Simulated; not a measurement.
In plane-wave PAW r²SCAN, Zr$_{3}$N$_{4}$ in the cubic phase (I-43d; N on 16c, Zr on 12a) relaxes to a = 6.776 Å. Its formation energy from the elements is -1.74 eV/atom, with no fitted shifts.

It is gapped at this level: 1.01 eV (direct). The valence maximum lies at Γ and the conduction minimum at Γ. The screened hybrid HSE06 puts the gap at 1.56 eV. Gap from r²SCAN with spin–orbit coupling: 0.98 eV.

The bulk modulus is 188 GPa. The relaxed-ion elastic constants in GPa are C11 = 363, C12 = 110, C44 = 101. The elastic constants imply a Debye temperature near 587 K. Perturbation theory gives ε∞ = 11.3. Letting the ions move raises it to ε0 = 44.0. Born charges are N -3.83, Zr +5.11 e. Without the LO–TO term the highest mode at Γ lies at 676 cm^-1. Bader charges are N -1.73, Zr +2.31 e.

Measured, for comparison: gap (eV) 1.60 [N 1s X-ray absorption and emission; temperature not stated; as given in Mikhail Yablonskikh, Dmytro Dzivenko, Judith Bourguille et al., physica status solidi (a) (2013), doi:10.1002/pssa.201330338] against 1.01 (0.98 with spin–orbit coupling); HSE06 1.56. The calculation is for a static lattice.

Symmetry was held in the r²SCAN relaxation. No spin polarisation was allowed. The references are the lowest solids computed at this level, not always the standard phases (solids in place of the gases). Spin–orbit coupling is left out wherever it is not named.

Potentials: the later of the program's two PAW sets.
